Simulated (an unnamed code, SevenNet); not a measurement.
For rock-salt YN, the machine-learned potential SevenNet-l3i5 (trained on PBE and PBE+U data) gives:

* **lattice constant a**: 4.921 Å
* **zone-centre TO phonon frequency**: 228 cm⁻¹
* **elastic constant C11**: 286 GPa
* **elastic constant C44**: 112 GPa
* **polycrystal shear modulus**: 106 GPa

Q: What does HSE06 (plane waves, PAW; the unnamed code) give for the same quantities?

A: 
- lattice constant a: 4.882 Å (falls by 0.8 %)
- zone-centre TO phonon frequency: 201 cm⁻¹ (falls by 12 %)
- elastic constant C11: 335 GPa (grows by 17 %)
- elastic constant C44: 136 GPa (goes up by 21 %)
- Voigt–Reuss–Hill shear modulus: 131 GPa (goes up by 24 %)

For comparison: lattice constant a 4.877 Å (measured, temperature not stated, no zero-point or thermal correction; as tabulated in Soto et al. (2007), arXiv:cond-mat/0703568).

Changes are worked out from the printed values.

Unless a cell is named, each level is at its own relaxed cell (SevenNet-l3i5 14.90, HSE06 14.54 Å³/atom).

The unnamed code's density-functional and Hartree–Fock values are scalar-relativistic unless marked +SOC, with PAW data made under PBE.
